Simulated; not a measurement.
**AlNH (doublet): one geometry, many settings at scale of all distances = 1.515**

What do other methods and options give for AlNH (doublet) at this geometry, and how long do they take?

The runs use an electronic-structure code, Gaussian basis; the settings change from run to run.

23 further runs of the same task are left out: 3 for a known fault of the program, 1 for a mislabelled method, 18 that didn't finish, 1 set aside as unsound or not needed.

### 1 The system

The geometry derives from a PBE0/def2-TZVP stationary point (not a proven minimum). All distances are scaled together.

3 atoms, charge 0, spin multiplicity 2.

Atoms are counted from 1 here; the program's logs count them from 0.

No contacts short enough for the rule that draws bonds.

Coordinates:

```xyz
3

Al    0.00000    0.00000    0.07701
N     0.00000    0.00000   -2.54787
H     0.00000    0.00000    2.47086
```

### 2 CASCI(7,5)/STO-3G

File in.yaml:

```yaml
crystal:
  periodic: [false, false, false]
  atoms:
    - {symbol: Al, position_ang: [0.000000, 0.000000, 0.077012]}
    - {symbol: N, position_ang: [0.000000, 0.000000, -2.547868]}
    - {symbol: H, position_ang: [0.000000, 0.000000, 2.470856]}
basis:
  gaussian: {orbitals: STO-3G}
magnetization: {spin_polarized: false, initial_magnetization: 1}
correlation: {active_space: {window: {electrons: 7, orbitals: 5}, fixed_orbitals: true}}
scf: {lower_state_search: off}
```

Launch:

```
dft run in.yaml --threads 1 --pin off --events-out ev --progress --plain --max-ram 2393MiB
```

Output:

```text
Functional definition: HF
  name "HF"
  cite "Fock, Z. Phys. 61, 126 (1930) doi:10.1007/BF01340294"
  parent pbe
  exchange = exact_x
  correlation = 0
these checks for a lower state are left out or cut short: stability, starts, cluster_reference, orbital_swaps, neighbouring_geometries, increment
165 factors; integrals over basis functions are off by at most 6.7e-5 eV
mean field evaluation 1: about -7964.9867 eV, gradient 3.0e1 eV
mean field evaluation 2: about -7964.9921 eV, gradient 3.0e1 eV
mean field evaluation 4: about -7970.5827 eV, gradient 1.2e1 eV
mean field evaluation 8: about -7971.8041 eV, gradient 6.9e-2 eV
mean field -7971.79980073 eV, -292.9582391969 hartree, gradient 2.4e-6 eV, S^2 0.750000; 0 other end points of the search recorded, 0 dependent functions left out
reference -7971.79980073 eV, -292.9582391969 hartree; 11, 10 occupied and 4, 5 virtual orbitals, 165 factors
state -7972.45857566 eV, -292.9824487291 hartree
Total energy: -7972.45857566 eV, -292.9824487291 hartree
Checks for a lower state left out: stability, starts, cluster_reference, orbital_swaps, neighbouring_geometries, increment
```

Wall time 0.06 s (1 thread of Arm Neoverse V1, shared host).

From the report: 9 determinants; active occupations 2.00, 2.00, 1.00, 1.00, 1.00.

### 3 MRCISD+Q(7,4)/cc-pVDZ

File in.yaml:

```yaml
crystal:
  periodic: [false, false, false]
  atoms:
    - {symbol: Al, position_ang: [0.000000, 0.000000, 0.077012]}
    - {symbol: N, position_ang: [0.000000, 0.000000, -2.547868]}
    - {symbol: H, position_ang: [0.000000, 0.000000, 2.470856]}
basis:
  gaussian: {orbitals: cc-pVDZ}
magnetization: {spin_polarized: false, initial_magnetization: 1}
correlation: {method: fic_mrcisd_q, electrons: valence, active_space: {window: {electrons: 7, orbitals: 4}}}
```

Launched as before.

Output, cut to the lines that bear on the results:

```text
Functional definition: HF
  name "HF"
  cite "Fock, Z. Phys. 61, 126 (1930) doi:10.1007/BF01340294"
  parent pbe
[...]
360 factors; integrals over basis functions are off by at most 1.2e-3 eV
[...]
mean field -8072.75699189 eV, -296.6683475408 hartree, gradient 3.5e-6 eV, S^2 0.750000; 15 other end points of the search recorded, 0 dependent functions left out
reference -8072.75699189 eV, -296.6683475408 hartree; 11, 10 occupied and 26, 27 virtual orbitals, 360 factors
state -8072.75699189 eV, -296.6683475408 hartree
contracted CI cycle   1: correlation 0.00000000 eV, 0.0000000000 hartree, residual 1.78e1 eV
contracted CI cycle   2: correlation -4.73807306 eV, -0.1741209733 hartree, residual 3.44e0 eV
contracted CI cycle   3: correlation -5.05002284 eV, -0.1855849164 hartree, residual 1.86e0 eV
contracted CI cycle   4: correlation -5.14186425 eV, -0.1889600260 hartree, residual 1.01e0 eV
[...]
contracted CI cycle   8: correlation -5.20007924 eV, -0.1910993872 hartree, residual 1.14e-1 eV
contracted CI cycle   9: correlation -5.20047517 eV, -0.1911139375 hartree, residual 5.77e-2 eV
contracted CI cycle  10: correlation -5.20057522 eV, -0.1911176143 hartree, residual 2.86e-2 eV
contracted CI cycle  11: correlation -5.20059909 eV, -0.1911184914 hartree, residual 1.60e-2 eV
contracted CI cycle  12: correlation -5.20060986 eV, -0.1911188874 hartree, residual 1.32e-2 eV
contracted CI cycle  13: correlation -5.20061463 eV, -0.1911190626 hartree, residual 6.67e-3 eV
contracted CI cycle  14: correlation -5.20061574 eV, -0.1911191033 hartree, residual 3.35e-3 eV
contracted CI cycle  15: correlation -5.20061606 eV, -0.1911191152 hartree, residual 2.00e-3 eV
contracted CI cycle  16: correlation -5.20061618 eV, -0.1911191194 hartree, residual 9.17e-4 eV
state -8072.75699189 eV, -296.6683475408 hartree; corrected -8078.97247290 eV, -296.8967622549 hartree
WARN: 3 active orbitals are nearly empty or full. The corrections depend on them more than the energy does, and are more stable in an active space without them
Total energy: -8078.97247290 eV, -296.8967622549 hartree
```

Wall time 2 s (1 thread of Arm Neoverse V1, shared host).

From the report: 1 determinant; active occupations 2.00, 2.00, 2.00, 1.00. The report marks this result as in doubt.

### 4 BCCD on UHF/cc-pVDZ

File in.yaml:

```yaml
crystal:
  periodic: [false, false, false]
  atoms:
    - {symbol: Al, position_ang: [0.000000, 0.000000, 0.077012]}
    - {symbol: N, position_ang: [0.000000, 0.000000, -2.547868]}
    - {symbol: H, position_ang: [0.000000, 0.000000, 2.470856]}
basis:
  gaussian: {orbitals: cc-pVDZ}
magnetization: {spin_polarized: true, initial_magnetization: 1}
correlation: {method: bccd, electrons: outside_noble_gas, diis_vectors: 2}
scf: {omitted_lower_state_checks: [cluster_reference]}
```

Same command.

Output, cut to the lines that bear on the results:

```text
Functional definition: HF
  name "HF"
  cite "Fock, Z. Phys. 61, 126 (1930) doi:10.1007/BF01340294"
  parent pbe
[...]
360 factors; integrals over basis functions are off by at most 1.2e-3 eV
[...]
mean field -8075.45688746 eV, -296.7675668729 hartree, gradient 6.2e-6 eV, S^2 2.761145; 12 other end points of the search recorded, 0 dependent functions left out
6 core orbitals not correlated: weight in the atoms' cores, before any rotation towards them, 1.000 or more for the frozen orbitals, at most 0.000 for the correlated occupied ones
reference -8075.45688746 eV, -296.7675668729 hartree; 5, 4 occupied and 26, 27 virtual orbitals, 360 factors
second order -2.92778223 eV of doubles, -0.00000000 eV of singles
cycle   1  -3.56513276 eV  change   -6.4e-1 eV  update   8.1e-2
[...]
cycle  34  -3.98779050 eV  change    5.9e-7 eV  update   3.6e-6
WARN: the results are in doubt because among natural orbitals full CI differs from the method by -0.136 eV
Total energy: -8079.44467796 eV, -296.9141154707 hartree
In doubt: among natural orbitals full CI differs from the method by -0.136 eV
Checks for a lower state left out: cluster_reference
```

Run time: 2.6 s. Hardware: 1 thread of Arm Neoverse V1, shared host.

From the report: ⟨S²⟩ of the determinant 2.761 (pure doublet: 0.75); correlation -3.9878 eV; largest double amplitude 0.11. The determinant is far from a pure spin state, so its energy mixes those of several spin states (harmless only where they are near-degenerate, as at dissociation). Mind the lines of doubt at the end of the log.

### 5 BCCD(T)/cc-pVDZ

File in.yaml:

```yaml
crystal:
  periodic: [false, false, false]
  atoms:
    - {symbol: Al, position_ang: [0.000000, 0.000000, 0.077012]}
    - {symbol: N, position_ang: [0.000000, 0.000000, -2.547868]}
    - {symbol: H, position_ang: [0.000000, 0.000000, 2.470856]}
basis:
  gaussian: {orbitals: cc-pVDZ, fitting: {mean_field: def2-universal-jkfit}}
magnetization: {spin_polarized: true, initial_magnetization: 1}
hamiltonian: {xc: {name: PBE}}
correlation: {method: bccd_t, electrons: outside_noble_gas}
output: {forces: true}
```

Launched as before.

Output, cut to the lines that bear on the results:

```text
Functional definition: PBE
  name "PBE"
  cite "Perdew, Burke & Ernzerhof, Phys. Rev. Lett. 77, 3865 (1996) doi:10.1103/PhysRevLett.77.3865"
  parent pbe
[...]
223 factors; integrals over basis functions are off by at most 5.3e-1 eV
[...]
mean field -8090.26683415 eV, -297.3118223753 hartree, gradient 3.8e-8 eV, S^2 1.762978; 14 other end points of the search recorded, 0 dependent functions left out
6 core orbitals not correlated: weight in the atoms' cores, before any rotation towards them, 1.000 or more for the frozen orbitals, at most 0.000 for the correlated occupied ones
reference -8073.77478644 eV, -296.7057508005 hartree; 5, 4 occupied and 26, 27 virtual orbitals, 223 factors
second order -4.50700663 eV of doubles, -0.43615461 eV of singles
cycle   1  -5.08753373 eV  change   -8.2e-1 eV  update   8.6e-2
[...]
cycle  36  -5.80819496 eV  change    7.4e-9 eV  update   1.1e-8
perturbative correction -0.33821804 eV, -0.0124292836 hartree
WARN: the results are in doubt because among natural orbitals the method converges to other amplitudes
[...]
Total energy: -8079.92119943 eV, -296.9316273119 hartree
Atom 0 at     0.000000     0.000000     0.077012 Å, force    -0.000000     0.000000     1.197985 eV/Å
Atom 1 at     0.000000     0.000000    -2.547868 Å, force    -0.000000    -0.000000     0.254137 eV/Å
Atom 2 at     0.000000     0.000000     2.470856 Å, force     0.000000     0.000000    -1.452122 eV/Å
Dipole moment:    -0.000000     0.000000    -0.268274 e Å
In doubt: among natural orbitals the method converges to other amplitudes
```

It took 13 s on 1 thread of Arm Neoverse V1, shared host.

From the report: ⟨S²⟩ of the determinant 1.763 (pure doublet: 0.75); correlation -6.1464 eV; largest double amplitude 0.17. The determinant is far from a pure spin state, so its energy mixes those of several spin states (harmless only where they are near-degenerate, as at dissociation). The program marks this result as in doubt; its last lines say why.

### 6 CISDT/STO-3G

File in.yaml:

```yaml
crystal:
  periodic: [false, false, false]
  atoms:
    - {symbol: Al, position_ang: [0.000000, 0.000000, 0.077012]}
    - {symbol: N, position_ang: [0.000000, 0.000000, -2.547868]}
    - {symbol: H, position_ang: [0.000000, 0.000000, 2.470856]}
basis:
  gaussian: {orbitals: STO-3G}
magnetization: {spin_polarized: false, initial_magnetization: 1}
correlation: {active_space: {ras: {orbitals: [4, 1, 4], electrons: 9, max_holes: 3, max_particles: 3}, fixed_orbitals: true}}
output: {forces: true}
```

Same command.

Output, cut to the lines that bear on the results:

```text
Functional definition: HF
  name "HF"
  cite "Fock, Z. Phys. 61, 126 (1930) doi:10.1007/BF01340294"
  parent pbe
[...]
165 factors; integrals over basis functions are off by at most 6.7e-5 eV
[...]
mean field -7971.79980073 eV, -292.9582391969 hartree, gradient 2.4e-6 eV, S^2 0.750000; 14 other end points of the search recorded, 0 dependent functions left out
reference -7971.79980073 eV, -292.9582391969 hartree; 11, 10 occupied and 4, 5 virtual orbitals, 165 factors
state -7975.43509590 eV, -293.0918338303 hartree
[...]
Total energy: -7975.43509590 eV, -293.0918338303 hartree
Atom 0 at     0.000000     0.000000     0.077012 Å, force     0.000000     0.000000    -3.415705 eV/Å
Atom 1 at     0.000000     0.000000    -2.547868 Å, force     0.000000    -0.000000     3.545764 eV/Å
Atom 2 at     0.000000     0.000000     2.470856 Å, force    -0.000000    -0.000000    -0.130058 eV/Å
Dipole moment:    -0.000000    -0.000000     0.480481 e Å
```

It took 0.66 s on 1 thread of Arm Neoverse V1, shared host.

From the report: 915 determinants.

### 7 MP2 on ROHF/STO-3G

in.yaml, as its differences from that of step 6:

```diff
@@ -9,3 +9,3 @@
 magnetization: {spin_polarized: false, initial_magnetization: 1}
-correlation: {active_space: {ras: {orbitals: [4, 1, 4], electrons: 9, max_holes: 3, max_particles: 3}, fixed_orbitals: true}}
-output: {forces: true}
+correlation: {method: mp2, electrons: outside_noble_gas}
+scf: {lower_state_search: full}
```

Launched as before.

Output, cut to the lines that bear on the results:

```text
Functional definition: HF
  name "HF"
  cite "Fock, Z. Phys. 61, 126 (1930) doi:10.1007/BF01340294"
  parent pbe
[...]
165 factors; integrals over basis functions are off by at most 6.7e-5 eV
[...]
mean field -7971.79980073 eV, -292.9582391969 hartree, gradient 2.4e-6 eV, S^2 0.750000; 20 other end points of the search recorded, 0 dependent functions left out
[...]
unrestricted determinant -7974.25401121 eV, -293.0484297683 hartree, S^2 2.0468
6 core orbitals not correlated: weight in the atoms' cores, before any rotation towards them, 1.000 or more for the frozen orbitals, at most 0.000 for the correlated occupied ones
reference -7971.79980073 eV, -292.9582391969 hartree; 5, 4 occupied and 4, 5 virtual orbitals, 165 factors
second order -1.58313777 eV of doubles, -0.00509573 eV of singles
WARN: the method's energy lies above the unrestricted determinant's, so it is not that of the lowest state
Total energy: -7973.38803424 eV, -293.0166057016 hartree
```

Wall time 0.27 s (1 thread of Arm Neoverse V1, shared host).

The report marks this result as in doubt.

### 8 NEVPT2(1,9)/cc-pVDZ

in.yaml, as its differences from that of step 7:

```diff
@@ -7,5 +7,4 @@
 basis:
-  gaussian: {orbitals: STO-3G}
+  gaussian: {orbitals: cc-pVDZ}
 magnetization: {spin_polarized: false, initial_magnetization: 1}
-correlation: {method: mp2, electrons: outside_noble_gas}
-scf: {lower_state_search: full}
+correlation: {method: sc_nevpt2, electrons: outside_noble_gas, active_space: {window: {electrons: 1, orbitals: 9}}}
```

The command is unchanged.

Output, cut to the lines that bear on the results:

```text
Functional definition: HF
  name "HF"
  cite "Fock, Z. Phys. 61, 126 (1930) doi:10.1007/BF01340294"
  parent pbe
[...]
360 factors; integrals over basis functions are off by at most 1.2e-3 eV
[...]
mean field -8072.75699189 eV, -296.6683475408 hartree, gradient 3.5e-6 eV, S^2 0.750000; 15 other end points of the search recorded, 0 dependent functions left out
reference -8072.75699189 eV, -296.6683475408 hartree; 11, 10 occupied and 26, 27 virtual orbitals, 360 factors
state -8072.75699189 eV, -296.6683475408 hartree
state -8072.75699189 eV, -296.6683475408 hartree; corrected -8076.80489310 eV, -296.8171051663 hartree
state -8071.71286714 eV, -296.6299766639 hartree
state -8071.71286714 eV, -296.6299766639 hartree; corrected -8076.03170013 eV, -296.7886908488 hartree
state -8072.75699189 eV, -296.6683475408 hartree; corrected -8076.80489310 eV, -296.8171051663 hartree
WARN: 8 active orbitals are nearly empty or full. The corrections depend on them more than the energy does, and are more stable in an active space without them
Total energy: -8076.80489310 eV, -296.8171051663 hartree
```

Run time: 5.5 s. Hardware: 1 thread of Arm Neoverse V1, shared host.

From the report: 3 determinants; active occupations 1.00, 0.00, 0.00, 0.00, 0.00, 0.00, 0.00, 0.00, 0.00. The report marks this result as in doubt.

### 9 HF/cc-pVDZ

File in.yaml:

```yaml
crystal:
  periodic: [false, false, false]
  atoms:
    - {symbol: Al, position_ang: [0.000000, 0.000000, 0.077012]}
    - {symbol: N, position_ang: [0.000000, 0.000000, -2.547868]}
    - {symbol: H, position_ang: [0.000000, 0.000000, 2.470856]}
basis:
  gaussian: {orbitals: cc-pVDZ}
magnetization: {spin_polarized: true, initial_magnetization: 1}
hamiltonian: {xc: hf}
accuracy: high
output: {orbitals: {seedname: orbitals}}
```

Same command.

Output, cut to the lines that bear on the results:

```text
Functional definition: HF
  name "HF"
  cite "Fock, Z. Phys. 61, 126 (1930) doi:10.1007/BF01340294"
  parent pbe
[...]
705 factors; integrals over basis functions are off by at most 3.3e-9 eV
[...]
mean field -8075.45691827 eV, -296.7675680050 hartree, gradient 1.6e-8 eV, S^2 2.761146; 9 other end points of the search recorded, 0 dependent functions left out
reference -8075.45691827 eV, -296.7675680050 hartree; 11, 10 occupied and 26, 27 virtual orbitals, 705 factors
Total energy: -8075.45691827 eV, -296.7675680050 hartree
```

Run time: 1.6 s. Hardware: 1 thread of Arm Neoverse V1, shared host.

From the report: ⟨S²⟩ of the determinant 2.761 (pure doublet: 0.75). The determinant is far from a pure spin state, so its energy mixes those of several spin states (harmless only where they are near-degenerate, as at dissociation).

### 10 BCCD on ROHF/cc-pVDZ

in.yaml, as its differences from that of step 9:

```diff
@@ -8,5 +8,5 @@
   gaussian: {orbitals: cc-pVDZ}
-magnetization: {spin_polarized: true, initial_magnetization: 1}
-hamiltonian: {xc: hf}
+magnetization: {spin_polarized: false, initial_magnetization: 1}
+correlation: {method: bccd, electrons: all}
 accuracy: high
-output: {orbitals: {seedname: orbitals}}
+scf: {omitted_lower_state_checks: [cluster_reference]}
```

Same command.

Output, cut to the lines that bear on the results:

```text
Functional definition: HF
  name "HF"
  cite "Fock, Z. Phys. 61, 126 (1930) doi:10.1007/BF01340294"
  parent pbe
[...]
705 factors; integrals over basis functions are off by at most 3.3e-9 eV
[...]
mean field -8072.75701177 eV, -296.6683482712 hartree, gradient 9.5e-9 eV, S^2 0.750000; 15 other end points of the search recorded, 0 dependent functions left out
reference -8072.75701177 eV, -296.6683482712 hartree; 11, 10 occupied and 26, 27 virtual orbitals, 705 factors
second order -4.41589450 eV of doubles, -0.07223842 eV of singles
cycle   1  -5.27200084 eV  change   -7.8e-1 eV  update   1.3e-1
[...]
cycle 100  -6.84300069 eV  change   -1.5e-9 eV  update   1.4e-9
WARN: the results are in doubt because among natural orbitals full CI differs from the method by -0.166 eV
Total energy: -8079.60001245 eV, -296.9198239081 hartree
In doubt: among natural orbitals full CI differs from the method by -0.166 eV
Checks for a lower state left out: cluster_reference
```

It took 11 s on 1 thread of Arm Neoverse V1, shared host.

From the report: correlation -6.8430 eV; largest double amplitude 0.11. The program marks this result as in doubt; its last lines say why.

### 11 All runs side by side

 † marks a result that the program doubts.

```csv
level,correlated,functions,energy (eV),time
"CASCI(7,5)/STO-3G",,15,-7972.4586,0.06 s
"MRCISD+Q(7,4)/cc-pVDZ †",valence,37,-8078.9725,2 s
BCCD on UHF/cc-pVDZ †,outside noble gas,37,-8079.4447,2.6 s
BCCD(T)/cc-pVDZ (on PBE orbitals) †,outside noble gas,37,-8079.9212,13 s
CISDT/STO-3G,outside noble gas,15,-7975.4351,0.66 s
MP2 on ROHF/STO-3G †,outside noble gas,15,-7973.3880,0.27 s
"NEVPT2(1,9)/cc-pVDZ †",outside noble gas,37,-8076.8049,5.5 s
HF/cc-pVDZ,,37,-8075.4569,1.6 s
BCCD on ROHF/cc-pVDZ †,all,37,-8079.6000,11 s
```

### 12 Outcome

| quantity | value |
| --- | --- |
| runs | 9 |
| quickest | CASCI(7,5)/STO-3G, 0.06 s |
| slowest | BCCD(T)/cc-pVDZ (on PBE orbitals) †, 13 s |

In words: Total energies in different bases, with other cores or another treatment of relativity can't be set against each other. BCCD(T)/cc-pVDZ (on PBE orbitals) † took 209 times as long as CASCI(7,5)/STO-3G; the jobs differ in more than the method.
